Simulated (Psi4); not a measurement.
**B3LYP/6-31G(d) (spherical functions) run of H2CO (formaldehyde)**

What is the vertical ionisation energy of H2CO (formaldehyde) at B3LYP/6-31G* (spherical functions)? 

Program for the calculation: Psi4 1.11.

**The experiment to reproduce.**

From NIST CCCBDB, for the gas: vertical ionisation energy 10.88 eV; dipole moment 2.33 D.

The results are compared with them further down.

### Step 1. The system as given

The species is H2CO (4 atoms), meant as a singlet with charge 0. SMILES: `C=O`. The shape is that of a PBE0-D4/def2-TZVP optimisation.

Bond lengths: C1–O2 1.195 Å, C1–H3 1.109 Å, C1–H4 1.109 Å. Angles: O2–C1–H3 122.0°, O2–C1–H4 122.0°, H3–C1–H4 116.0°.

### Step 2. A single-point energy at B3LYP/6-31G(d) (spherical functions)

The input, calc.dat:

```
memory 1.6 GB

molecule {
  C     -0.00529123    -0.00415740    -0.00623610
  O      1.30769048     1.02876690     1.51423754
  H     -1.02952279     1.05767971    -1.49382850
  H     -0.27268748    -2.08228922    -0.01417295
  units au
  symmetry c1
}

set basis 6-31G*
set puream true
set e_convergence 1e-09
set d_convergence 1e-08
set scf_type pk
set dft_radial_points 99
set dft_spherical_points 590

e, wfn = energy("b3lyp", return_wfn=True)
oeprop(wfn, "QUADRUPOLE", "MAYER_INDICES", "DIPOLE", title="B3LYP")
print_variables()
```

Started as:

```sh
$ psi4 calc.dat calc.out -n 1
```

calc.out:

```text
[...]
  Running in c1 symmetry.
[...]
  Nuclear repulsion =   31.458073210444926
[...]
  Multiplicity = 1
[...]
  Nalpha       = 8
  Nbeta        = 8
[...]
    Number of basis functions: 32
[...]
   @RKS iter   1:  -114.39097170930323   -3.02717e-01   1.54995e-02 DIIS/ADIIS
[...]
   @RKS iter  10:  -114.49797675382200   -1.56319e-13   1.41876e-09 DIIS
[...]
    Orbital Energies [Eh]
    ---------------------
    Doubly Occupied:
       1A    -19.164318     2A    -10.279969     3A     -1.066222
       4A     -0.635476     5A     -0.497818     6A     -0.449627
       7A     -0.402145     8A     -0.267221
[...]
  @RKS Final Energy:  -114.49797675382200
   => Energetics <=
    Nuclear Repulsion Energy =             31.4580732104449261
    One-Electron Energy =                -217.8276207442938812
    Two-Electron Energy =                  83.7794149009924922
    DFT Exchange-Correlation Energy =     -11.9078441209655281
    Empirical Dispersion Energy =           0.0000000000000000
    VV10 Nonlocal Energy =                  0.0000000000000000
    Total Energy =                       -114.4979767538220017
[...]
 Multipole Moments:
 ------------------------------------------------------------------------------------
     Multipole            Electronic (a.u.)      Nuclear  (a.u.)        Total (a.u.)
 ------------------------------------------------------------------------------------
 L = 1.  Multiply by 2.5417464519 to convert [e a0] to [Debye]
 Dipole X            :          0.8018310           -1.2903665           -0.4885355
 Dipole Y            :          0.6309357           -1.0152113           -0.3842756
 Dipole Z            :          0.9284480           -1.4941846           -0.5657366
 Magnitude           :                                                    0.8404717
 L = 2.  Multiply by 1.3450342976 to convert [e a0^2] to [Debye ang]
 Quadrupole XX       :        -18.2324190            9.7119151           -8.5205039
 Quadrupole XY       :         -6.2618711            6.2270580           -0.0348131
[...]
```

Wall time 4.2 s (1 thread of AMD EPYC 9B14 (Zen 4), shared host); peak memory 0.42 GiB.

### Step 3. The doublet cation

The input, ch2o.py:

```python
import psi4

psi4.set_memory('1600 MB')
psi4.set_num_threads(1)
psi4.core.set_output_file('psi4.out', False)

mol = psi4.geometry("""
1 2
C     -0.00529123    -0.00415740    -0.00623610
O      1.30769048     1.02876690     1.51423754
H     -1.02952279     1.05767971    -1.49382850
H     -0.27268748    -2.08228922    -0.01417295
units bohr
symmetry c1
no_reorient
no_com
""")

psi4.set_options({
    'reference': 'uks',
    'puream': True,
    'e_convergence': 1e-09,
    'd_convergence': 1e-08,
    'scf_type': 'pk',
    'dft_radial_points': 99,
    'dft_spherical_points': 590,
    'maxiter': 100,
})

e_tot, wfn = psi4.energy('b3lyp/6-31G*', molecule=mol, return_wfn=True)
psi4.oeprop(wfn, 'LOWDIN_CHARGES', 'WIBERG_LOWDIN_INDICES', 'MAYER_INDICES')
print(f'b3lyp/6-31G* energy: {e_tot:.10f} Eh')
for k, v in sorted(psi4.core.scalar_variables().items()):
    print(f'{k:45s} {v:18.10f}')
```

Started as:

```sh
$ python ch2o.py
```

psi4.out:

```text
[...]
  Running in c1 symmetry.
[...]
  Nuclear repulsion =   31.458073210444926
[...]
  Multiplicity = 2
[...]
  Nalpha       = 8
  Nbeta        = 7
[...]
    Number of basis functions: 32
[...]
   @UKS iter   1:  -114.08556950649469    2.68519e-03   5.37022e-03 DIIS/ADIIS
[...]
   @UKS iter  12:  -114.10418049468123   -1.27898e-13   1.64494e-09 DIIS
[...]
   @S^2 Observed:                7.579986116E-01
[...]
    Orbital Energies [Eh]
    ---------------------
    Alpha Occupied:
       1A    -19.633109     2A    -10.647321     3A     -1.499280
       4A     -0.999863     5A     -0.894602     6A     -0.849409
       7A     -0.796041     8A     -0.696687
    Alpha Virtual:
       9A     -0.393325    10A     -0.177324    11A     -0.110883
      12A     -0.089846    13A      0.204714    14A      0.296862
      15A      0.301102    16A      0.345867    17A      0.485628
      18A      0.529637    19A      0.592552    20A      0.606967
      21A      0.692734    22A      1.123801    23A      1.146526
      24A      1.156007    25A      1.290027    26A      1.461531
[...]
  @UKS Final Energy:  -114.10418049468123
   => Energetics <=
    Nuclear Repulsion Energy =             31.4580732104449261
    One-Electron Energy =                -211.6548572879331687
    Two-Electron Energy =                  77.6823864477825623
    DFT Exchange-Correlation Energy =     -11.5897828649755521
    Empirical Dispersion Energy =           0.0000000000000000
    VV10 Nonlocal Energy =                  0.0000000000000000
    Total Energy =                       -114.1041804946812306
[...]
 Multipole Moments:
 ------------------------------------------------------------------------------------
     Multipole            Electronic (a.u.)      Nuclear  (a.u.)        Total (a.u.)
 ------------------------------------------------------------------------------------
 L = 1.  Multiply by 2.5417464519 to convert [e a0] to [Debye]
 Dipole X            :         -9.2799157            9.1275662           -0.1523495
 Dipole Y            :         -7.3004854            7.1805813           -0.1199041
 Dipole Z            :        -10.7449675           10.5684823           -0.1764852
 Magnitude           :                                                    0.2621724
[...]
```

On the terminal:

```text
b3lyp/6-31G* energy: -114.1041804947 Eh
CURRENT ENERGY                                   -114.1041804947
CURRENT REFERENCE ENERGY                         -114.1041804947
DD SOLVATION ENERGY                                 0.0000000000
DFT FUNCTIONAL TOTAL ENERGY                      -114.1041804947
DFT TOTAL ENERGY                                 -114.1041804947
DFT VV10 ENERGY                                     0.0000000000
DFT XC ENERGY                                     -11.5897828650
GRID ELECTRONS ALPHA                                7.9999999815
GRID ELECTRONS BETA                                 6.9999999821
GRID ELECTRONS TOTAL                               14.9999999636
NUCLEAR REPULSION ENERGY                           31.4580732104
ONE-ELECTRON ENERGY                              -211.6548572879
PCM POLARIZATION ENERGY                             0.0000000000
PE ENERGY                                           0.0000000000
SCF ITERATION ENERGY                             -114.1041804947
SCF ITERATIONS                                     12.0000000000
SCF TOTAL ENERGY                                 -114.1041804947
TWO-ELECTRON ENERGY                                77.6823864478
XC GRID RADIAL POINTS                              99.0000000000
XC GRID SPHERICAL POINTS                          590.0000000000
XC GRID TOTAL POINTS                           222768.0000000000
```

Run time: 6.9 s. Hardware: 1 thread of AMD EPYC 9B14 (Zen 4), shared host; peak memory 0.42 GiB.

### Step 4. Summary of results

At B3LYP/6-31G* (spherical functions):

| quantity | value |
| --- | --- |
| singlet H2CO: total energy | -114.49798 Eh |
| singlet H2CO: dipole moment | 2.14 D |
| singlet H2CO: HOMO energy | -7.27 eV |
| singlet H2CO: LUMO energy | -1.04 eV |
| singlet H2CO: HOMO–LUMO gap | 6.23 eV |
| doublet cation: total energy | -114.10418 Eh |
| doublet cation: HOMO energy (highest over α and β) | -18.96 eV |
| doublet cation: LUMO energy (lowest over α and β) | -14.16 eV |
| doublet cation: ⟨S²⟩ | 0.758 |
| vertical ionisation energy (to the doublet cation) | 10.716 eV |

Removing an electron at fixed nuclei costs 10.72 eV (1034 kJ/mol). The negative HOMO energy of the first species, 7.27 eV, lies 3.44 eV below that difference. The measured vertical value is 10.88 eV (NIST CCCBDB): this level is 0.16 eV (1.5 %) too low. At B3LYP/6-31G*: The measured dipole moment is 2.33 D (NIST CCCBDB); the computed value is 0.19 D (8 %) too low.
